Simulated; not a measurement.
Nb: computed property card

Nb:
```xyz
1
Lattice="-1.6350 1.6350 1.6350 1.6350 -1.6350 1.6350 1.6350 1.6350 -1.6350" Properties=species:S:1:pos:R:3 pbc="T T T"
Nb     0.0000     0.0000     0.0000
```

Space group Im-3m (No. 229), bcc (W type); conventional cell a = b = c = 3.2701 Å, α = β = γ = 90.00°.

Method: the unnamed program at the PBEsol level (PAW). Geometry: relaxed at this level of theory. Other levels are named where they apply.

Cell and energy:

| Property | Result |
|---|---|
| Volume per atom | 17.48 Å³ |
| Density | 8.82 g/cm³ |

Electronic structure:

| Item | Value |
|---|---|
| Electronic character | metallic (no gap) |
| Density of states at the Fermi level | 1.4 states/eV per atom (mean over ±0.08 eV) |

Measured values beside these (the calculation is for a static lattice, so differences also hold thermal and zero-point effects unless the basis says static lattice):

| quantity | measured | PBEsol | basis and source |
|---|---|---|---|
| a (Å) | 3.294 | 3.270 | static lattice; 0 K; static lattice: zero-point anharmonic expansion removed; as given in Daniel Mejia-Rodriguez, S. B. Trickey, Physical review. B. (2018), arXiv:1807.09216 |

Symmetry was held in the PBEsol relaxation. No spin polarisation was allowed. Spin–orbit coupling is left out wherever it is not named.

Potentials: the later of the program's two PAW sets.
